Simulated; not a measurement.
# Al₂H₃Cl: single points with varied inputs, part 2 of 2

Gaussian basis; the settings change from run to run. The steps go on from the part before.

### Step 7. wB97X/def2-SVP

Options: charge -1, multiplicity 2, coordinates scaled by 1.12.

File in.yaml:

```yaml
crystal:
  periodic: [false, false, false]
  atoms:
    - {symbol: Al, position_ang: [-1.000801, 0.285866, -1.106966]}
    - {symbol: Al, position_ang: [0.962484, -0.493804, 0.900021]}
    - {symbol: Cl, position_ang: [1.463272, 1.093281, 2.584010]}
    - {symbol: H, position_ang: [-1.433441, -0.809343, -2.446451]}
    - {symbol: H, position_ang: [-1.806629, 1.872032, -1.034257]}
    - {symbol: H, position_ang: [1.862266, -2.019824, 1.051898]}
basis:
  gaussian: {orbitals: def2-SVP}
total_charge: -1
magnetization: {spin_polarized: true, initial_magnetization: 1}
hamiltonian: {xc: {name: wB97X}}
output: {forces: true}
```

On the command line:

```sh
$ dft run in.yaml --threads 2 --pin off --events-out ev --progress --plain --max-ram 4352MiB
```

What it wrote:

```text
Functional definition: wB97X
  name "wB97X"
  cite "Chai & Head-Gordon, J. Chem. Phys. 128, 084106 (2008) doi:10.1063/1.2834918"
  cite "Becke, J. Chem. Phys. 107, 8554 (1997) doi:10.1063/1.475007"
  parameter omega = 0.3/bohr
  parameter cx = 0.157706
  parameter cx1 = 0.726479
  parameter cx2 = 1.04760
  parameter cx3 = -5.70635
  parameter cx4 = 13.2794
  parameter css1 = -4.33879
  parameter css2 = 18.2308
  parameter css3 = -31.7430
  parameter css4 = 17.2901
  parameter cos1 = 2.37031
  parameter cos2 = -11.3995
  parameter cos3 = 6.58405
  parameter cos4 = -3.78132
  # The coefficients of nought are those of the uniform gas.
  exchange = spin_sum(e_x_unif_sr(omega)*poly(b97_u_x, 1 - cx, cx1, cx2, cx3, cx4)) + cx*exact_x_sr(omega)
      + exact_x_lr(omega)
  correlation = spin_sum(e_c_pw_same_spin*poly(b97_u_same, 1, css1, css2, css3, css4))
      + integral(e_c_pw_opposite_spin*poly(b97_u_opposite, 1, cos1, cos2, cos3, cos4))
634 factors; integrals over basis functions are off by at most 1.1e-3 eV
222 factors; integrals over basis functions are off by at most 1.2e-5 eV
mean field evaluation 1: about -25756.6783 eV, gradient 9.7e0 eV
mean field evaluation 2: about -25757.6168 eV, gradient 4.2e0 eV
mean field evaluation 4: about -25757.7759 eV, gradient 2.8e-1 eV
mean field evaluation 8: about -25757.8020 eV, gradient 4.0e-2 eV
mean field evaluation 16: about -25757.8023 eV, gradient 2.1e-3 eV
mean field -25757.80230281 eV, -946.5817753627 hartree, gradient 4.3e-5 eV, S^2 0.752700; 4 other end points of the search recorded, 0 dependent functions left out
the calculation of the forces begins
reference -25757.80227462 eV, -946.5817743268 hartree; 24, 23 occupied and 45, 46 virtual orbitals, 634 factors
Total energy: -25757.80227462 eV, -946.5817743268 hartree
Atom 0 at    -1.000801     0.285866    -1.106966 Å, force     0.468056    -0.185414     0.481702 eV/Å
Atom 1 at     0.962484    -0.493804     0.900021 Å, force    -0.633714     0.446681    -0.524246 eV/Å
Atom 2 at     1.463272     1.093281     2.584010 Å, force    -0.199316    -1.209465    -1.043069 eV/Å
Atom 3 at    -1.433441    -0.809343    -2.446451 Å, force     0.351501     0.974606     1.154677 eV/Å
Atom 4 at    -1.806629     1.872032    -1.034257 Å, force     0.684385    -1.412189    -0.114403 eV/Å
Atom 5 at     1.862266    -2.019824     1.051898 Å, force    -0.670914     1.385779     0.045340 eV/Å
Dipole moment:     0.444735     0.041150     0.597929 e Å
```

Run time: 6.5 s. Hardware: 2 threads of Arm Neoverse V2, shared host.

Largest force 1.610 eV/Å, ⟨S²⟩ 0.753.

### Step 8. MP2/def2-SVP

Set apart from the defaults: correlated electrons set to all.

File in.yaml:

```yaml
crystal:
  periodic: [false, false, false]
  atoms:
    - {symbol: Al, position_ang: [-0.893573, 0.255237, -0.988363]}
    - {symbol: Al, position_ang: [0.859361, -0.440896, 0.803590]}
    - {symbol: Cl, position_ang: [1.306493, 0.976144, 2.307152]}
    - {symbol: H, position_ang: [-1.279858, -0.722628, -2.184331]}
    - {symbol: H, position_ang: [-1.613061, 1.671457, -0.923444]}
    - {symbol: H, position_ang: [1.662738, -1.803414, 0.939195]}
basis:
  gaussian: {orbitals: def2-SVP}
hamiltonian: {xc: {name: HF}}
correlation: {method: mp2, electrons: all}
output: {forces: true}
```

Same command.

What it wrote:

```text
Functional definition: HF
  name "HF"
  cite "Fock, Z. Phys. 61, 126 (1930) doi:10.1007/BF01340294"
  parent pbe
  exchange = exact_x
  correlation = 0
631 factors; integrals over basis functions are off by at most 1.2e-3 eV
mean field evaluation 1: about -25708.9348 eV, gradient 1.5e1 eV
mean field evaluation 2: about -25708.9392 eV, gradient 1.5e1 eV
mean field evaluation 4: about -25710.0552 eV, gradient 1.4e0 eV
mean field evaluation 8: about -25710.0671 eV, gradient 3.5e-4 eV
mean field -25710.06713387 eV, -944.8275402605 hartree, gradient 2.2e-6 eV, S^2 0.000000; 0 other end points of the search recorded, 0 dependent functions left out
reference -25710.06713387 eV, -944.8275402605 hartree; 23, 23 occupied and 46, 46 virtual orbitals, 631 factors
second order -7.61146706 eV of doubles, -0.00000000 eV of singles
the calculation of the forces begins
Total energy: -25717.67860094 eV, -945.1072565157 hartree
Atom 0 at    -0.893573     0.255237    -0.988363 Å, force    -0.018374    -0.021823    -0.038258 eV/Å
Atom 1 at     0.859361    -0.440896     0.803590 Å, force     0.031441    -0.042936     0.012163 eV/Å
Atom 2 at     1.306493     0.976144     2.307152 Å, force    -0.004926    -0.025498    -0.024372 eV/Å
Atom 3 at    -1.279858    -0.722628    -2.184331 Å, force     0.026194     0.093821     0.098964 eV/Å
Atom 4 at    -1.613061     1.671457    -0.923444 Å, force     0.052475    -0.115602    -0.012015 eV/Å
Atom 5 at     1.662738    -1.803414     0.939195 Å, force    -0.086809     0.112037    -0.036482 eV/Å
Dipole moment:    -0.094666    -0.139601    -0.212355 e Å
```

Run time: 0.7 s. Hardware: 2 threads of Arm Neoverse V2, shared host.

Largest force 0.146 eV/Å, dipole 1.30 D.

### Step 9. rPW86-PBE/pcseg-2

This run has unrestricted orbitals, relativity set to scalar, high accuracy.

in.yaml: that of step 8 with these lines changed.

```diff
@@ -10,5 +10,5 @@
 basis:
-  gaussian: {orbitals: def2-SVP}
-hamiltonian: {xc: {name: HF}}
-correlation: {method: mp2, electrons: all}
-output: {forces: true}
+  gaussian: {orbitals: pcseg-2}
+magnetization: {spin_polarized: true, initial_magnetization: 0}
+hamiltonian: {xc: {name: rPW86-PBE}, pseudopotentials: {relativity: scalar}}
+accuracy: high
```

Same command.

What it wrote:

```text
Functional definition: rPW86-PBE
  name "rPW86-PBE"
  cite "Murray, Lee & Langreth, J. Chem. Theory Comput. 5, 2754 (2009) doi:10.1021/ct900365q"
  cite "Perdew, Burke & Ernzerhof, Phys. Rev. Lett. 77, 3865 (1996) doi:10.1103/PhysRevLett.77.3865"
  parent pbe
  exchange = rpw86_x
  correlation = pbe_c
2434 factors; integrals over basis functions are off by at most 1.8e-8 eV
mean field evaluation 1: about -25847.1023 eV, gradient 1.8e1 eV
mean field evaluation 2: about -25847.4504 eV, gradient 1.8e1 eV
mean field evaluation 4: about -25849.2706 eV, gradient 1.2e0 eV
mean field evaluation 8: about -25849.2580 eV, gradient 3.6e-2 eV
mean field evaluation 16: about -25849.2580 eV, gradient 1.1e-5 eV
mean field -25849.25802774 eV, -949.9427112629 hartree, gradient 6.9e-8 eV, S^2 0.000000; 0 other end points of the search recorded, 0 dependent functions left out
reference -25849.25804231 eV, -949.9427117983 hartree; 23, 23 occupied and 121, 121 virtual orbitals, 2434 factors
Total energy: -25849.25804231 eV, -949.9427117983 hartree
Relativity: scalar
```

It took 20 s on 2 threads of Arm Neoverse V2, shared host; peak memory 0.73 GiB.

⟨S²⟩ 0.000.

### Step 10. MP2/6-31++G**

Set apart from the defaults: unrestricted orbitals, the search for lower states set to off.

in.yaml: that of step 9 with these lines changed.

```diff
@@ -10,5 +10,6 @@
 basis:
-  gaussian: {orbitals: pcseg-2}
+  gaussian: {orbitals: "6-31++G**"}
 magnetization: {spin_polarized: true, initial_magnetization: 0}
-hamiltonian: {xc: {name: rPW86-PBE}, pseudopotentials: {relativity: scalar}}
-accuracy: high
+hamiltonian: {xc: {name: HF}}
+correlation: {method: mp2}
+scf: {lower_state_search: off}
```

Same command.

What it wrote:

```text
Functional definition: HF
  name "HF"
  cite "Fock, Z. Phys. 61, 126 (1930) doi:10.1007/BF01340294"
  parent pbe
  exchange = exact_x
  correlation = 0
these checks for a lower state are left out or cut short: stability, starts, cluster_reference, orbital_swaps, neighbouring_geometries, increment
726 factors; integrals over basis functions are off by at most 1.0e-3 eV
mean field evaluation 1: about -25715.9206 eV, gradient 1.1e1 eV
mean field evaluation 2: about -25715.9438 eV, gradient 1.1e1 eV
mean field evaluation 4: about -25717.1228 eV, gradient 1.1e0 eV
mean field evaluation 8: about -25717.1385 eV, gradient 3.0e-4 eV
mean field -25717.13849678 eV, -945.0874080539 hartree, gradient 2.2e-6 eV, S^2 0.000000; 0 other end points of the search recorded, 0 dependent functions left out
15 core orbitals not correlated: weight in the atoms' cores, before any rotation towards them, 1.000 or more for the frozen orbitals, at most 0.000 for the correlated occupied ones
reference -25717.13849678 eV, -945.0874080539 hartree; 8, 8 occupied and 64, 64 virtual orbitals, 726 factors
second order -6.68094006 eV of doubles, -0.00000000 eV of singles
Total energy: -25723.81943684 eV, -945.3329280728 hartree
Checks for a lower state left out: stability, starts, cluster_reference, orbital_swaps, neighbouring_geometries, increment
```

It took 0.45 s on 2 threads of Arm Neoverse V2, shared host.

⟨S²⟩ 0.000.

### Step 11. All runs side by side

```
              level  charge  multiplicity  geometry  functions  energy (eV)    time
   wB97X/def2-TZVPD       0             1   relaxed        159   -25766.799     3 s
     BHLYP/def2-SVP       0             1    scaled         69   -25758.282  0.75 s
      wB97M-V/6-31G       0             3   relaxed         45   -25759.070   6.5 s
r2SCAN0/aug-pcseg-2       0             1   relaxed        219   -25820.908     9 s
   wB97X-V/def2-SVP       0             3    scaled         69   -25750.674    39 s
     wB97X/def2-SVP      -1             2    scaled         69   -25757.802   6.5 s
       MP2/def2-SVP       0             1   relaxed         69   -25717.679   0.7 s
  rPW86-PBE/pcseg-2       0             1   relaxed        144   -25849.258    20 s
      MP2/6-31++G**       0             1   relaxed         87   -25723.819  0.45 s
```

### Step 12. Outcome

This closing draws on all 2 parts.

```
                                         quantity                   value
                                             runs                       9
                                         quickest   MP2/6-31++G**, 0.45 s
                                          slowest  wB97X-V/def2-SVP, 39 s
spread of total energies, same state and geometry                131.6 eV
                  dipole, same state and geometry          1.30 to 1.61 D
```

Run time spans a factor of 86, from MP2/6-31++G** to wB97X-V/def2-SVP. The jobs differ in tasks and options as well as level. Total energies at one charge and spin differ by 132 eV between levels, so only differences within one level mean anything. Some of these runs are scalar-relativistic and others not, which shifts the totals of all-electron atoms past neon by eV; core potentials, where a basis has them, take the core out of the total altogether. At that geometry and state the dipole changes by 23 % between the lowest and highest value.
